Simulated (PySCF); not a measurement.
Calculation: CAM-B3LYP-D3(BJ)/def2-TZVP (PySCF).

```python
import json, numpy as np
from pyscf import gto, dft
from fastk import lowrank_exchange
atoms = """
C      0.647965     0.117891    -0.039200
C     -0.647965    -0.117890     0.039202
H      1.375837    -0.681241     0.021350
H      1.036675     1.120174    -0.167309
H     -1.375838     0.681241    -0.021350
H     -1.036674    -1.120174     0.167305
"""
def scf(charge, spin, dm0=None):
    mol = gto.M(atom=atoms, basis='def2-tzvp', ecp={}, charge=charge, spin=spin, verbose=4, max_memory=5040)
    mf = dft.KS(mol, xc='cam-b3lyp').density_fit(auxbasis="def2-universal-jkfit")
    mf.disp = 'd3bj'
    mf.grids.level = 3
    mf.conv_tol = 1e-8
    mf.max_cycle = 60
    mf.kernel(dm0)
    if not mf.converged:
        mf = mf.newton().run(mf.mo_coeff, mf.mo_occ).undo_soscf()
    return mf
mf = scf(0, 0)
lowrank_exchange(mf)  # same exchange matrices as the stock routine, built faster for response steps
e, occ = np.ravel(mf.mo_energy), np.ravel(mf.mo_occ)
ev = 27.211386245988
occupied, empty = np.sort(e[occ > 0]) * ev, np.sort(e[occ == 0]) * ev
print("highest occupied levels (eV):", np.round(occupied[-6:], 3))
print("lowest empty levels (eV):", np.round(empty[:6], 3))
res = dict(converged=bool(mf.converged), energy=mf.e_tot, dispersion=float(mf.get_dispersion()) if mf.do_disp() else 0.0, nlc=bool(mf.do_nlc()), nao=mf.mol.nao, cycles=mf.cycles,
           occupied=occupied[-8:].tolist(), empty=empty[:8].tolist(), dipole=mf.dip_moment().tolist(), s2=float(mf.spin_square()[0]),
           mulliken=mf.mulliken_pop(verbose=3)[1].tolist(), meta_lowdin=mf.mulliken_meta(verbose=3)[1].tolist())
mf.grids = dft.gen_grid.Grids(mf.mol).set(level=1).build()  # coarser grid for the response steps
res["stable_to_uks"] = bool(mf.stability(internal=False, external=True, return_status=True)[3])
for singlet, n in ((True, 6), (False, 3)):
    td = mf.TDA(); td.singlet = singlet; td.nstates = n; td.conv_tol = 1e-4; td.kernel(); td.analyze(verbose=3)
    res["singlets" if singlet else "triplets"] = dict(e=(td.e * ev).tolist(), converged=np.ravel(td.converged).tolist(), f=td.oscillator_strength().tolist() if singlet else None)
dm = mf.make_rdm1()
res["vertical"] = []
for charge, spin in [(1, 1), (-1, 1)]:
    ion = scf(charge, spin, np.array([dm / 2, dm / 2]) if dm.ndim == 2 else dm.sum(0))
    res["vertical"].append(dict(charge=charge, spin=spin, energy=ion.e_tot, converged=bool(ion.converged), s2=float(ion.spin_square()[0]), homo=float(np.ravel(ion.mo_energy)[np.ravel(ion.mo_occ) > 0].max() * ev)))
json.dump(res, open("result.json", "w"))
```

Output (fastk is a local helper that only speeds up exchange builds; the second block of atomic charges is the meta-Löwdin one):

```
nuclear repulsion = 33.5633639667362
number of shells = 38
number of NR pGTOs = 124
number of NR cGTOs = 86
basis = def2-tzvp
ecp = {}

******** <class 'pyscf.df.df_jk.DFRKS'> ********
method = DFRKS
initial guess = minao
damping factor = 0
level_shift factor = 0
DIIS = <class 'pyscf.scf.diis.CDIIS'>
diis_start_cycle = 1
diis_space = 8
diis_damp = 0
SCF conv_tol = 1e-08
SCF conv_tol_grad = None
SCF max_cycles = 60
direct_scf = False
XC library pyscf.dft.libxc version 7.1.2
    S. Lehtola, C. Steigemann, M. J. T. Oliveira, and M. A. L. Marques,  SoftwareX 7, 1–5 (2018)
XC functionals = cam-b3lyp
    T. Yanai, D. P. Tew, and N. C. Handy,  Chem. Phys. Lett. 393, 51 (2004)
radial grids:
    Treutler-Ahlrichs [JCP 102, 346 (1995); DOI:10.1063/1.469408] (M4) radial grids

becke partition: Becke, JCP 88, 2547 (1988); DOI:10.1063/1.454033
grids dens level: 3
symmetrized grids: False
small_rho_cutoff = 0
Initial guess from minao.
tot grids = 67472
******** <class 'pyscf.df.df.DF'> ********
auxbasis = def2-universal-jkfit
Create RSH-DF object <pyscf.df.df.DF object at 0xf72cbc66990> for omega=0.33
******** <class 'pyscf.df.df.DF'> ********
auxbasis = auxmol.basis = def2-universal-jkfit
Calc dispersion correction with DFTD3.
Parameters: xc=cam-b3lyp, version=d3bj, atm=False
init E= -78.599294658088
  HOMO = -0.325351640878218  LUMO = -0.0472457293658941  gap/eV = 7.56765
cycle= 1 E= -78.5563396284819  delta_E= 0.043  |g|= 0.22  |ddm|= 1.57
  HOMO = -0.300174329936869  LUMO = 0.075672560299207  gap/eV = 10.22731
cycle= 2 E= -78.5621630741536  delta_E= -0.00582  |g|= 0.17  |ddm|= 0.225
  HOMO = -0.343881223344525  LUMO = 0.0458004013434348  gap/eV = 10.60378
cycle= 3 E= -78.5693641751656  delta_E= -0.0072  |g|= 0.0105  |ddm|= 0.105
  HOMO = -0.34159038040427  LUMO = 0.0479584756596694  gap/eV = 10.60016
cycle= 4 E= -78.5694028782284  delta_E= -3.87e-05  |g|= 0.00114  |ddm|= 0.0121
  HOMO = -0.341555559367627  LUMO = 0.0478594681183928  gap/eV = 10.59652
cycle= 5 E= -78.56940341125  delta_E= -5.33e-07  |g|= 0.000195  |ddm|= 0.0016
  HOMO = -0.341532410046334  LUMO = 0.0478791568621411  gap/eV = 10.59643
cycle= 6 E= -78.5694034307954  delta_E= -1.95e-08  |g|= 3.07e-05  |ddm|= 0.000326
  HOMO = -0.341533106897057  LUMO = 0.0478755908290225  gap/eV = 10.59635
cycle= 7 E= -78.5694034315027  delta_E= -7.07e-10  |g|= 2.28e-06  |ddm|= 6.83e-05
  HOMO = -0.341532891480171  LUMO = 0.0478756964030822  gap/eV = 10.59635
Extra cycle  E= -78.5694034315062  delta_E= -3.5e-12  |g|= 5.05e-07  |ddm|= 5.5e-06
converged SCF energy = -78.5694034315062
highest occupied levels (eV): [-23.054 -17.86  -14.808 -13.409 -11.451  -9.294]
lowest empty levels (eV): [1.303 2.918 3.54  3.569 5.116 6.286]
Calc dispersion correction with DFTD3.
Parameters: xc=cam-b3lyp, version=d3bj, atm=False
Dipole moment(X, Y, Z, Debye): -0.00000, -0.00000, -0.00001
 ** Mulliken atomic charges  **
charge of    0C =     -0.24230
charge of    1C =     -0.24230
charge of    2H =      0.12115
charge of    3H =      0.12115
charge of    4H =      0.12115
charge of    5H =      0.12115
 ** Mulliken atomic charges  **
charge of    0C =     -0.23832
charge of    1C =     -0.23832
charge of    2H =      0.11916
charge of    3H =      0.11916
charge of    4H =      0.11916
charge of    5H =      0.11916
tot grids = 20248
rhf_real2complex: lowest eigs of H = [0.22498369 0.29200341 0.30514542]
<class 'pyscf.df.df_jk.DFRKS'> wavefunction is stable in the real -> complex stability analysis
rhf_external: lowest eigs of H = [0.0980603  0.26604979 0.29197657]
<class 'pyscf.df.df_jk.DFRKS'> wavefunction is stable in the RHF/RKS -> UHF/UKS stability analysis

******** <class 'pyscf.tdscf.rks.TDA'> for <class 'pyscf.df.df_jk.DFRKS'> ********
nstates = 6 singlet
deg_eia_thresh = 1.000e-03
wfnsym = None
conv_tol = 0.0001
eigh lindep = 1e-12
eigh level_shift = 0
eigh max_cycle = 100

Excitation energies (eV)
[8.21364848 8.3945964  8.42383027 8.99805875 9.3700518  9.79142965]

** Singlet excitation energies and oscillator strengths **
Excited State   1:      8.21365 eV    150.95 nm  f=0.0000
Excited State   2:      8.39460 eV    147.70 nm  f=0.5493
Excited State   3:      8.42383 eV    147.18 nm  f=0.0165
Excited State   4:      8.99806 eV    137.79 nm  f=0.0000
Excited State   5:      9.37005 eV    132.32 nm  f=0.0000
Excited State   6:      9.79143 eV    126.63 nm  f=0.0000

******** <class 'pyscf.tdscf.rks.TDA'> for <class 'pyscf.df.df_jk.DFRKS'> ********
nstates = 3 triplet
deg_eia_thresh = 1.000e-03
wfnsym = None
conv_tol = 0.0001
eigh lindep = 1e-12
eigh level_shift = 0
eigh max_cycle = 100

Excitation energies (eV)
[4.51024505 7.64948755 8.17941739]

** Triplet excitation energies and oscillator strengths **
Excited State   1:      4.51025 eV    274.89 nm  f=0.0000
Excited State   2:      7.64949 eV    162.08 nm  f=0.0000
Excited State   3:      8.17942 eV    151.58 nm  f=0.0000

nuclear repulsion = 33.5633639667362
number of shells = 38
number of NR pGTOs = 124
number of NR cGTOs = 86
basis = def2-tzvp
ecp = {}

******** <class 'pyscf.df.df_jk.DFUKS'> ********
method = DFUKS
initial guess = minao
damping factor = 0
level_shift factor = 0
DIIS = <class 'pyscf.scf.diis.CDIIS'>
diis_start_cycle = 1
diis_space = 8
diis_damp = 0
SCF conv_tol = 1e-08
SCF conv_tol_grad = None
SCF max_cycles = 60
direct_scf = False
number electrons alpha = 8  beta = 7
XC library pyscf.dft.libxc version 7.1.2
    S. Lehtola, C. Steigemann, M. J. T. Oliveira, and M. A. L. Marques,  SoftwareX 7, 1–5 (2018)
XC functionals = cam-b3lyp
    T. Yanai, D. P. Tew, and N. C. Handy,  Chem. Phys. Lett. 393, 51 (2004)
radial grids:
    Treutler-Ahlrichs [JCP 102, 346 (1995); DOI:10.1063/1.469408] (M4) radial grids

becke partition: Becke, JCP 88, 2547 (1988); DOI:10.1063/1.454033
grids dens level: 3
symmetrized grids: False
small_rho_cutoff = 0
tot grids = 67472
******** <class 'pyscf.df.df.DF'> ********
auxbasis = def2-universal-jkfit
Create RSH-DF object <pyscf.df.df.DF object at 0xf72a2695510> for omega=0.33
******** <class 'pyscf.df.df.DF'> ********
auxbasis = auxmol.basis = def2-universal-jkfit
Calc dispersion correction with DFTD3.
Parameters: xc=cam-b3lyp, version=d3bj, atm=False
init E= -78.5694034315062
  alpha nocc = 8  HOMO = -0.341532888315022  LUMO = 0.0478756303991936
  beta  nocc = 7  HOMO = -0.420800994399826  LUMO = -0.341532888315019

WARN: HOMO -0.341532888315022 >= LUMO -0.341532888315019

cycle= 1 E= -78.1298693420402  delta_E= 0.44  |g|= 0.274  |ddm|= 0.356
  alpha nocc = 8  HOMO = -0.785009439091266  LUMO = -0.293537637604114
  beta  nocc = 7  HOMO = -0.779072152162222  LUMO = -0.540882890404092
  HOMO = -0.779072152162  LUMO = -0.540882890404  gap/eV = 6.48146
cycle= 2 E= -78.1612673983767  delta_E= -0.0314  |g|=  0.2  |ddm|= 0.327
  alpha nocc = 8  HOMO = -0.707696327414869  LUMO = -0.218874967553312
  beta  nocc = 7  HOMO = -0.722566460941007  LUMO = -0.44984930477618
  HOMO = -0.707696327415  LUMO = -0.449849304776  gap/eV = 7.01637
cycle= 3 E= -78.1799101209939  delta_E= -0.0186  |g|= 0.0108  |ddm|= 0.112
  alpha nocc = 8  HOMO = -0.701463653940555  LUMO = -0.210048614827702
  beta  nocc = 7  HOMO = -0.715053862637024  LUMO = -0.439454484886792
  HOMO = -0.701463653941  LUMO = -0.439454484887  gap/eV = 7.12963
cycle= 4 E= -78.1799905156977  delta_E= -8.04e-05  |g|= 0.00191  |ddm|= 0.0235
  alpha nocc = 8  HOMO = -0.701970211047833  LUMO = -0.209922398045915
  beta  nocc = 7  HOMO = -0.715236309091171  LUMO = -0.439244895698653
  HOMO = -0.701970211048  LUMO = -0.439244895699  gap/eV = 7.14912
cycle= 5 E= -78.1799950605786  delta_E= -4.54e-06  |g|= 0.000582  |ddm|= 0.00371
  alpha nocc = 8  HOMO = -0.702095052339182  LUMO = -0.209879384928183
  beta  nocc = 7  HOMO = -0.715275617484167  LUMO = -0.439224578203863
  HOMO = -0.702095052339  LUMO = -0.439224578204  gap/eV = 7.15307
cycle= 6 E= -78.1799955818323  delta_E= -5.21e-07  |g|= 0.000135  |ddm|= 0.000969
  alpha nocc = 8  HOMO = -0.702098083730423  LUMO = -0.209884170563129
  beta  nocc = 7  HOMO = -0.715291587457283  LUMO = -0.439224246100341
  HOMO = -0.70209808373  LUMO = -0.4392242461  gap/eV = 7.15316
cycle= 7 E= -78.1799956094324  delta_E= -2.76e-08  |g|= 2.26e-05  |ddm|= 0.000271
  alpha nocc = 8  HOMO = -0.702092384581002  LUMO = -0.209878957479301
  beta  nocc = 7  HOMO = -0.715287482728751  LUMO = -0.439221932120475
  HOMO = -0.702092384581  LUMO = -0.43922193212  gap/eV = 7.15307
cycle= 8 E= -78.1799956100169  delta_E= -5.84e-10  |g|= 2.4e-06  |ddm|= 3.65e-05
  alpha nocc = 8  HOMO = -0.702091704259648  LUMO = -0.209878977359331
  beta  nocc = 7  HOMO = -0.715287641904734  LUMO = -0.439221774449862
  HOMO = -0.70209170426  LUMO = -0.43922177445  gap/eV = 7.15306
Extra cycle  E= -78.1799956100246  delta_E= -7.79e-12  |g|= 7.54e-07  |ddm|= 8.03e-06
converged SCF energy = -78.1799956100246  <S^2> = 0.75185447  2S+1 = 2.0018536

nuclear repulsion = 33.5633639667362
number of shells = 38
number of NR pGTOs = 124
number of NR cGTOs = 86
basis = def2-tzvp
ecp = {}

******** <class 'pyscf.df.df_jk.DFUKS'> ********
method = DFUKS
initial guess = minao
damping factor = 0
level_shift factor = 0
DIIS = <class 'pyscf.scf.diis.CDIIS'>
diis_start_cycle = 1
diis_space = 8
diis_damp = 0
SCF conv_tol = 1e-08
SCF conv_tol_grad = None
SCF max_cycles = 60
direct_scf = False
number electrons alpha = 9  beta = 8
XC library pyscf.dft.libxc version 7.1.2
    S. Lehtola, C. Steigemann, M. J. T. Oliveira, and M. A. L. Marques,  SoftwareX 7, 1–5 (2018)
XC functionals = cam-b3lyp
    T. Yanai, D. P. Tew, and N. C. Handy,  Chem. Phys. Lett. 393, 51 (2004)
radial grids:
    Treutler-Ahlrichs [JCP 102, 346 (1995); DOI:10.1063/1.469408] (M4) radial grids

becke partition: Becke, JCP 88, 2547 (1988); DOI:10.1063/1.454033
grids dens level: 3
symmetrized grids: False
small_rho_cutoff = 0
tot grids = 67472
******** <class 'pyscf.df.df.DF'> ********
auxbasis = def2-universal-jkfit
Create RSH-DF object <pyscf.df.df.DF object at 0xf72a2688250> for omega=0.33
******** <class 'pyscf.df.df.DF'> ********
auxbasis = auxmol.basis = def2-universal-jkfit
Calc dispersion correction with DFTD3.
Parameters: xc=cam-b3lyp, version=d3bj, atm=False
init E= -78.5694034315062
  alpha nocc = 9  HOMO = 0.0478756303991972  LUMO = 0.107221433411638
  beta  nocc = 8  HOMO = -0.341532888315019  LUMO = 0.0478756303991936

WARN: HOMO 0.0478756303991972 >= LUMO 0.0478756303991936

cycle= 1 E= -78.4509666519471  delta_E= 0.118  |g|= 0.211  |ddm|= 1.33
  alpha nocc = 9  HOMO = 0.185271307201717  LUMO = 0.340878575588376
  beta  nocc = 8  HOMO = 0.0262262094868149  LUMO = 0.329437287466669
  HOMO = 0.185271307202  LUMO = 0.329437287467  gap/eV = 3.92296
cycle= 2 E= -78.4519730229722  delta_E= -0.00101  |g|= 0.241  |ddm|= 0.694
  alpha nocc = 9  HOMO = 0.132927005546271  LUMO = 0.320968190049808
  beta  nocc = 8  HOMO = -0.0448181953928639  LUMO = 0.312264880349706
  HOMO = 0.132927005546  LUMO = 0.31226488035  gap/eV = 4.88003
cycle= 3 E= -78.4827988830245  delta_E= -0.0308  |g|= 0.0116  |ddm|= 0.349
  alpha nocc = 9  HOMO = 0.125079881444364  LUMO = 0.317286225827224
  beta  nocc = 8  HOMO = -0.0489232132000161  LUMO = 0.310491403502151
  HOMO = 0.125079881444  LUMO = 0.310491403502  gap/eV = 5.04530
cycle= 4 E= -78.4829618250744  delta_E= -0.000163  |g|= 0.00394  |ddm|= 0.0657
  alpha nocc = 9  HOMO = 0.124190196439912  LUMO = 0.317894959911098
  beta  nocc = 8  HOMO = -0.0482146741657559  LUMO = 0.310702996654864
  HOMO = 0.12419019644  LUMO = 0.310702996655  gap/eV = 5.07527
cycle= 5 E= -78.4829895965004  delta_E= -2.78e-05  |g|= 0.00155  |ddm|= 0.0265
  alpha nocc = 9  HOMO = 0.124269428638311  LUMO = 0.318454913088953
  beta  nocc = 8  HOMO = -0.0472011057866339  LUMO = 0.310969884721589
  HOMO = 0.124269428638  LUMO = 0.310969884722  gap/eV = 5.08038
cycle= 6 E= -78.4829938156252  delta_E= -4.22e-06  |g|= 0.000281  |ddm|= 0.0105
  alpha nocc = 9  HOMO = 0.124253207330412  LUMO = 0.318507044753174
  beta  nocc = 8  HOMO = -0.0471003265327781  LUMO = 0.311008245635832
  HOMO = 0.12425320733  LUMO = 0.311008245636  gap/eV = 5.08186
cycle= 7 E= -78.4829939841361  delta_E= -1.69e-07  |g|= 6.11e-05  |ddm|= 0.00172
  alpha nocc = 9  HOMO = 0.124246588404425  LUMO = 0.318494876495992
  beta  nocc = 8  HOMO = -0.0471049906206744  LUMO = 0.311004413509428
  HOMO = 0.124246588404  LUMO = 0.311004413509  gap/eV = 5.08194
cycle= 8 E= -78.4829939907208  delta_E= -6.58e-09  |g|= 1.13e-05  |ddm|= 0.000194
  alpha nocc = 9  HOMO = 0.124245290858767  LUMO = 0.318492625448924
  beta  nocc = 8  HOMO = -0.0471087790928593  LUMO = 0.311003084955589
  HOMO = 0.124245290859  LUMO = 0.311003084956  gap/eV = 5.08194
Extra cycle  E= -78.4829939909278  delta_E= -2.07e-10  |g|= 5.73e-06  |ddm|= 5.54e-05
converged SCF energy = -78.4829939909278  <S^2> = 0.75335683  2S+1 = 2.003354
```

Cost: very roughly 40 core-seconds.
